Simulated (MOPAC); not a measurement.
Input for MOPAC: AM1 on C3H9N (SMILES CN(C)C).

```
AM1 1SCF PRECISE CHARGE=0 THREADS=1
C3H9N

C     -0.97427845 1    -0.27799240 1     4.60762566 1
N      0.11570480 1    -0.10150212 1     3.63322971 1
C      0.87997766 1    -1.35208443 1     3.48973272 1
C      1.00450091 1     0.99465753 1     4.05409953 1
H     -0.57548535 1    -0.53669553 1     5.59481237 1
H     -1.63610817 1    -1.07187837 1     4.26702633 1
H     -1.54480678 1     0.64585274 1     4.68026499 1
H      1.33389371 1    -1.64223480 1     4.44382089 1
H      1.66231808 1    -1.21220778 1     2.74632117 1
H      0.21415595 1    -2.14382152 1     3.15194176 1
H      1.46173168 1     0.77375015 1     5.02500255 1
H      1.78681869 1     1.12932908 1     3.30971456 1
H      0.42965785 1     1.91574860 1     4.12780276 1
```

The log:

```
*******************************************************************************
 **                                                                           **
 **                              MOPAC v23.2.5                                **
 **                                                                           **
 *******************************************************************************
 ** MOPAC's Digital Object Identifier: https://doi.org/10.5281/zenodo.6511958 **
 **                                                                           **
 ** Please cite the open-source release paper for use of this MOPAC version:  **
 ** J. E. Moussa and J. J. P. Stewart (2026)                                  **
 ** MOPAC: An open-source semiempirical molecular orbital program             **
 ** J. Open Source Softw., 11(119), 8025, https://doi.org/10.21105/joss.08025 **
 *******************************************************************************

                              AM1 CALCULATION RESULTS

 *******************************************************************************
 *  AM1        - The AM1 Hamiltonian to be used
 *
 *
 *
 *                 CHARGE ON SYSTEM = 0
 *
 *
 *
 *  PRECISE    - TIGHTER CRITERIA TO BE USED
 *  1SCF       - DO 1 SCF AND THEN STOP
 *  THREADS=1  - MULTI-THREADING NOT USED
 *  T=         - A TIME OF 172800.0 SECONDS REQUESTED
 *  DUMP=N     - RESTART FILE WRITTEN EVERY 7200.0 SECONDS REQUESTED
 *******************************************************************************
AM1 1SCF PRECISE CHARGE=0 THREADS=1
 C3H9N

   ATOM   CHEMICAL          X               Y               Z
  NUMBER   SYMBOL      (ANGSTROMS)     (ANGSTROMS)     (ANGSTROMS)

     1       C         -0.97427845  *  -0.27799240  *   4.60762566  *
     2       N          0.11570480  *  -0.10150212  *   3.63322971  *
     3       C          0.87997766  *  -1.35208443  *   3.48973272  *
     4       C          1.00450091  *   0.99465753  *   4.05409953  *
     5       H         -0.57548535  *  -0.53669553  *   5.59481237  *
     6       H         -1.63610817  *  -1.07187837  *   4.26702633  *
     7       H         -1.54480678  *   0.64585274  *   4.68026499  *
     8       H          1.33389371  *  -1.64223480  *   4.44382089  *
     9       H          1.66231808  *  -1.21220778  *   2.74632117  *
    10       H          0.21415595  *  -2.14382152  *   3.15194176  *
    11       H          1.46173168  *   0.77375015  *   5.02500255  *
    12       H          1.78681869  *   1.12932908  *   3.30971456  *
    13       H          0.42965785  *   1.91574860  *   4.12780276  *



          CARTESIAN COORDINATES

    NO.       ATOM           X           Y           Z

     1         C         -0.9743     -0.2780      4.6076
     2         N          0.1157     -0.1015      3.6332
     3         C          0.8800     -1.3521      3.4897
     4         C          1.0045      0.9947      4.0541
     5         H         -0.5755     -0.5367      5.5948
     6         H         -1.6361     -1.0719      4.2670
     7         H         -1.5448      0.6459      4.6803
     8         H          1.3339     -1.6422      4.4438
     9         H          1.6623     -1.2122      2.7463
    10         H          0.2142     -2.1438      3.1519
    11         H          1.4617      0.7738      5.0250
    12         H          1.7868      1.1293      3.3097
    13         H          0.4297      1.9157      4.1278

  H: (AM1): M.J.S. DEWAR ET AL, J. AM. CHEM. SOC. 107 3902-3909 (1985)
  C: (AM1): M.J.S. DEWAR ET AL, J. AM. CHEM. SOC. 107 3902-3909 (1985)
  N: (AM1): M.J.S. DEWAR ET AL, J. AM. CHEM. SOC. 107 3902-3909 (1985)

           Empirical Formula: C3 H9 N  =    13 atoms



      MOLECULAR POINT GROUP   :   C3v


      RHF CALCULATION, NO. OF DOUBLY OCCUPIED LEVELS = 13


 -------------------------------------------------------------------------------
 AM1 1SCF PRECISE CHARGE=0 THREADS=1
 C3H9N



     1SCF WAS SPECIFIED, SO BFGS WAS NOT USED
     SCF FIELD WAS ACHIEVED


                              AM1 CALCULATION
                                                       MOPAC v23.2.5 Linux




          FINAL HEAT OF FORMATION =          3.22897 KCAL/MOL =      13.51002 KJ/MOL


          COSMO AREA              =        110.80 SQUARE ANGSTROMS
          COSMO VOLUME            =         97.76 CUBIC ANGSTROMS

          IONIZATION POTENTIAL    =          9.395263 EV
          HOMO LUMO ENERGIES (EV) =         -9.395  3.135
          NO. OF FILLED LEVELS    =         13
          MOLECULAR WEIGHT        =         59.1108         POINT GROUP:  C3v

          MOLECULAR DIMENSIONS (Angstroms)

            Atom       Atom       Distance
            H    13    H    10     4.18077
            H     7    H     9     3.62061
            N     2    H    11     1.56574


          SCF CALCULATIONS        =          1





   ATOM   CHEMICAL          X               Y               Z
  NUMBER   SYMBOL      (ANGSTROMS)     (ANGSTROMS)     (ANGSTROMS)

     1       C         -0.97427845  *  -0.27799240  *   4.60762566  *
     2       N          0.11570480  *  -0.10150212  *   3.63322971  *
     3       C          0.87997766  *  -1.35208443  *   3.48973272  *
     4       C          1.00450091  *   0.99465753  *   4.05409953  *
     5       H         -0.57548535  *  -0.53669553  *   5.59481237  *
     6       H         -1.63610817  *  -1.07187837  *   4.26702633  *
     7       H         -1.54480678  *   0.64585274  *   4.68026499  *
     8       H          1.33389371  *  -1.64223480  *   4.44382089  *
     9       H          1.66231808  *  -1.21220778  *   2.74632117  *
    10       H          0.21415595  *  -2.14382152  *   3.15194176  *
    11       H          1.46173168  *   0.77375015  *   5.02500255  *
    12       H          1.78681869  *   1.12932908  *   3.30971456  *
    13       H          0.42965785  *   1.91574860  *   4.12780276  *

                             CARTESIAN COORDINATES

   1    C       -0.974278450    -0.277992400     4.607625660
   2    N        0.115704800    -0.101502120     3.633229710
   3    C        0.879977660    -1.352084430     3.489732720
   4    C        1.004500910     0.994657530     4.054099530
   5    H       -0.575485350    -0.536695530     5.594812370
   6    H       -1.636108170    -1.071878370     4.267026330
   7    H       -1.544806780     0.645852740     4.680264990
   8    H        1.333893710    -1.642234800     4.443820890
   9    H        1.662318080    -1.212207780     2.746321170
  10    H        0.214155950    -2.143821520     3.151941760
  11    H        1.461731680     0.773750150     5.025002550
  12    H        1.786818690     1.129329080     3.309714560
  13    H        0.429657850     1.915748600     4.127802760


           Empirical Formula: C3 H9 N  =    13 atoms



      MOLECULAR POINT GROUP   :   C3v


                  EIGENVALUES
 -37.90037 -28.43041 -28.42994 -22.82614 -16.01341 -16.00795 -16.00791 -13.37020
 -13.36993 -12.61242 -12.51484 -12.51479  -9.39526   3.13467   4.19598   4.19606
   4.44436   4.44437   4.70113   4.71501   4.99011   4.99016   4.99458   5.99219
   5.99236


              NET ATOMIC CHARGES AND DIPOLE CONTRIBUTIONS

  ATOM NO.   TYPE          CHARGE      No. of ELECS.   s-Pop       p-Pop
    1          C          -0.133855        4.1339     1.22533     2.90852
    2          N          -0.239850        5.2399     1.63207     3.60778
    3          C          -0.133862        4.1339     1.22533     2.90853
    4          C          -0.133862        4.1339     1.22533     2.90853
    5          H           0.046005        0.9540     0.95399
    6          H           0.083906        0.9161     0.91609
    7          H           0.083906        0.9161     0.91609
    8          H           0.046000        0.9540     0.95400
    9          H           0.083904        0.9161     0.91610
   10          H           0.083903        0.9161     0.91610
   11          H           0.045999        0.9540     0.95400
   12          H           0.083902        0.9161     0.91610
   13          H           0.083905        0.9161     0.91610
 DIPOLE           X         Y         Z       TOTAL
 POINT-CHG.     0.139    -0.082     0.310     0.350
 HYBRID         0.374    -0.220     0.831     0.937
 SUM            0.513    -0.302     1.141     1.287


          ATOMIC ORBITAL ELECTRON POPULATIONS

     Atom    s        px        py        pz
    1  C   1.22533   0.94809   1.02432   0.93612
    2  N   1.63207   1.10732   1.05045   1.45002
    3  C   1.22533   0.98315   0.92219   1.00320
    4  C   1.22533   0.96934   0.94937   0.98982
    5  H   0.95399
    6  H   0.91609
    7  H   0.91609
    8  H   0.95400
    9  H   0.91610
   10  H   0.91610
   11  H   0.95400
   12  H   0.91610
   13  H   0.91610

 **********************
 *                    *
 * JOB ENDED NORMALLY *
 *                    *
 **********************




 == MOPAC DONE ==
```

The run finished.

Cost: very roughly 0.020 core-seconds.
